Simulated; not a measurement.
System: rock-salt BaTe. Method: LC-ωPBE (plane waves, PAW).

Settings: plane-wave cutoff 460 eV, 6×6×6 k mesh, Fermi–Dirac smearing 0.01 eV, scalar-relativistic PAW data made under PBE.

A third-order Birch–Murnaghan fit to the energies gives V0 = 43.248 Å³/atom, B0 = 32.6 GPa, B′ = 4.4.

```csv
V (Å³/atom),P (GPa)
41.100,1.857
42.023,?
43.263,-0.011
44.345,?
45.426,-1.436
```

Q: Estimate the withheld pressures from this fit; the answers are the runs' own values.

A: 
- 42.023, P (GPa): 0.998
- 44.345, P (GPa): -0.772

The formula P = (3/2) B0 (x^(7/3) − x^(5/3)) [1 + (3/4)(B′ − 4)(x^(2/3) − 1)] with x = V0/V meets the computed pressures within 0.01 GPa when these rounded values are put in.

Measured, for comparison: equilibrium volume per atom 43.00 Å³/atom (room temperature, no zero-point or thermal correction; as tabulated in Lucero et al. (2012), arXiv:1111.4515). Computed (rounded) less measured: equilibrium volume per atom +0.6 %.

Spin–orbit coupling is not included.

The program is a code for electronic structure.
